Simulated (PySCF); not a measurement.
# B3LYP/STO-3G run of [SiPH4]− (SMILES [SiH2-]P)

What is the vertical ionisation energy of [SiPH4]− at B3LYP/STO-3G? Input form: a Python script.

The results are computed with PySCF 2.14.0.

5 further runs of the same task are left out: 5 set aside as unsound or not needed.

**1. The system as given**

The species is [SiPH4]− (6 atoms), meant as a singlet with charge -1. As SMILES, `[SiH2-]P`. Geometry: relaxed at GFN2-xTB. This is one conformer, not always the lowest.

Bond lengths: Si1–P2 2.225 Å, Si1–H3 1.503 Å, Si1–H4 1.503 Å, P2–H5 1.375 Å, P2–H6 1.375 Å. Angles: Si1–P2–H5 94.0°, Si1–P2–H6 94.1°, P2–Si1–H3 96.4°, P2–Si1–H4 96.5°, H5–P2–H6 91.3°, H3–Si1–H4 96.7°.

**2. A single-point energy at B3LYP/STO-3G**

Contents of input.xyz:

```xyz
6
H4PSi
Si     0.357650    -1.019850    -0.132620
P     -0.355230     1.071380     0.132600
H     -0.387090    -1.600590     1.036860
H     -0.642080    -1.408110    -1.185860
H      0.407400     1.565440    -0.899820
H      0.619350     1.391730     1.048840
```

Contents of input.py:

```python
from pyscf import gto, dft

system = gto.M(
    atom='input.xyz',
    charge=-1,
    spin=0,
    max_memory=1860,
    basis='sto-3g',
    verbose=3,
)

mf = dft.RKS(system)
mf.xc = 'b3lyp'
mf.conv_tol = 1e-10
mf.grids.level = 5
mf.kernel()
if not mf.converged:
    mf = mf.newton().run(mf.mo_coeff, mf.mo_occ)

etot = mf.e_tot
print(f'total energy: {etot:.8f} hartree')
```

Launch:

```
$ OMP_NUM_THREADS=1 python input.py
```

What it wrote:

```text
converged SCF energy = -625.849369295319
total energy: -625.84936930 hartree
```

It took 3.3 s on 1 thread of Arm Neoverse V1, shared host; peak memory 0.21 GiB.

**3. Doublet neutral SiPH4 at the same level**

Contents of run.py:

```python
from pyscf import gto, dft

mol = gto.Mole()
mol.atom = [
    ('Si', (0.357650, -1.019850, -0.132620)),
    ('P', (-0.355230, 1.071380, 0.132600)),
    ('H', (-0.387090, -1.600590, 1.036860)),
    ('H', (-0.642080, -1.408110, -1.185860)),
    ('H', (0.407400, 1.565440, -0.899820)),
    ('H', (0.619350, 1.391730, 1.048840)),
]
mol.basis = 'sto-3g'
mol.verbose = 4
mol.spin = 1
mol.max_memory = 1860
mol.build()

mf = dft.UKS(mol, xc='b3lyp')
mf.conv_tol = 1e-10
mf.grids.level = 5
mf.kernel()
if not mf.converged:
    mf = mf.newton().run(mf.mo_coeff, mf.mo_occ)

energy = mf.e_tot
print('Final energy', energy)
```

Launch:

```
$ OMP_NUM_THREADS=1 python run.py
```

What it wrote:

```text
PySCF version 2.14.0

[INPUT] num. atoms = 6
[INPUT] num. electrons = 33
[INPUT] charge = 0
[INPUT] spin (= nelec alpha-beta = 2S) = 1
[INPUT] symmetry False subgroup None
[INPUT] Mole.unit = angstrom
[INPUT] Symbol           X                Y                Z      unit          X                Y                Z       unit  Magmom
[INPUT]  1 Si     0.357650000000  -1.019850000000  -0.132620000000 AA    0.675860548451  -1.927237188138  -0.250615478640 Bohr   0.0
[INPUT]  2 P     -0.355230000000   1.071380000000   0.132600000000 AA   -0.671287411229   2.024614775337   0.250577684117 Bohr   0.0
[INPUT]  3 H     -0.387090000000  -1.600590000000   1.036860000000 AA   -0.731494085558  -3.024676737718   1.959381429517 Bohr   0.0
[INPUT]  4 H     -0.642080000000  -1.408110000000  -1.185860000000 AA   -1.213355350061  -2.660942253261  -2.240950622077 Bohr   0.0
[INPUT]  5 H      0.407400000000   1.565440000000  -0.899820000000 AA    0.769874423148   2.958252864439  -1.700413361406 Bohr   0.0
[INPUT]  6 H      0.619350000000   1.391730000000   1.048840000000 AA    1.170401875249   2.629988539341   1.982020348489 Bohr   0.0

nuclear repulsion = 83.5745441266326
number of shells = 14
number of NR pGTOs = 66
number of NR cGTOs = 22
basis = sto-3g
ecp = {}

******** <class 'pyscf.dft.uks.UKS'> ********
method = UKS
initial guess = minao
damping factor = 0
level_shift factor = 0
DIIS = <class 'pyscf.scf.diis.CDIIS'>
diis_start_cycle = 1
diis_space = 8
diis_damp = 0
SCF conv_tol = 1e-10
SCF conv_tol_grad = None
SCF max_cycles = 50
direct_scf = True
direct_scf_tol = 1e-13
number electrons alpha = 17  beta = 16
XC library pyscf.dft.libxc version 7.0.0
    S. Lehtola, C. Steigemann, M. J.T. Oliveira, and M. A.L. Marques.,  SoftwareX 7, 1–5 (2018)
XC functionals = b3lyp
    P. J. Stephens, F. J. Devlin, C. F. Chabalowski, and M. J. Frisch.,  J. Phys. Chem. 98, 11623 (1994)
radial grids:
    Treutler-Ahlrichs [JCP 102, 346 (1995); DOI:10.1063/1.469408] (M4) radial grids

becke partition: Becke, JCP 88, 2547 (1988); DOI:10.1063/1.454033
pruning grids: <function nwchem_prune>
grids dens level: 5
symmetrized grids: False
atomic radii adjust function: <function treutler_atomic_radii_adjust>
small_rho_cutoff = 0
Set gradient conv threshold to 1e-05
tot grids = 181304
init E= -625.544965969195
[... the frontier-level lines of each cycle are left out ...]

cycle= 1 E= -625.948633982494  delta_E= -0.404  |g|= 0.0864  |ddm|= 1.95
cycle= 2 E= -625.949225959791  delta_E= -0.000592  |g|= 0.087  |ddm|= 0.336
cycle= 3 E= -625.956011487457  delta_E= -0.00679  |g|= 0.0152  |ddm|= 0.21
cycle= 4 E= -625.956271679785  delta_E= -0.00026  |g|= 0.00201  |ddm|= 0.0423
cycle= 5 E= -625.956279898994  delta_E= -8.22e-06  |g|= 0.000698  |ddm|= 0.00981
cycle= 6 E= -625.956280577618  delta_E= -6.79e-07  |g|= 0.000222  |ddm|= 0.00221
cycle= 7 E= -625.956280685886  delta_E= -1.08e-07  |g|= 4e-05  |ddm|= 0.00104
cycle= 8 E= -625.956280690066  delta_E= -4.18e-09  |g|= 7.31e-06  |ddm|= 0.000217
cycle= 9 E= -625.956280690181  delta_E= -1.15e-10  |g|= 1.29e-06  |ddm|= 3.31e-05
cycle= 10 E= -625.956280690186  delta_E= -5e-12  |g|= 2.38e-07  |ddm|= 6.59e-06
Extra cycle  E= -625.956280690186  delta_E= 4.55e-13  |g|= 9.46e-08  |ddm|= 9.69e-07
converged SCF energy = -625.956280690186  <S^2> = 0.75130185  2S+1 = 2.0013014
Final energy -625.9562806901856
```

Run time: 6 s. Hardware: 1 thread of Arm Neoverse V1, shared host; peak memory 0.21 GiB.

**4. What came out**

At B3LYP/STO-3G:

| quantity | value |
| --- | --- |
| singlet [SiPH4]−: total energy | -625.84937 Eh |
| singlet [SiPH4]−: HOMO energy | 6.17 eV |
| singlet [SiPH4]−: LUMO energy | 14.28 eV |
| singlet [SiPH4]−: HOMO–LUMO gap (to an unbound level, set by the basis) | 8.10 eV |
| doublet neutral SiPH4: total energy | -625.95628 Eh |
| doublet neutral SiPH4: dipole moment | 1.36 D |
| doublet neutral SiPH4: HOMO energy (highest over α and β) | -3.27 eV |
| doublet neutral SiPH4: LUMO energy (lowest over α and β) | -0.22 eV |
| doublet neutral SiPH4: ⟨S²⟩ | 0.751 |
| vertical detachment energy (to the doublet neutral) | -2.909 eV |

In words: The species is unbound against losing an electron at this level, by 2.91 eV (−67 kcal/mol); missing correlation or diffuse functions can give that sign where the real anion is bound. In a minimal basis such a difference can be off by several eV, whatever the method. Mulliken charges (singlet [SiPH4]−) run from -0.29 on H3 to -0.02 on P2; they depend strongly on the basis. The HOMO (singlet [SiPH4]−) lies at positive energy, 6.17 eV; only total energies tell whether the electron is bound. Mulliken charges (doublet neutral SiPH4) run from -0.15 on H3 to +0.30 on Si1; they depend strongly on the basis.
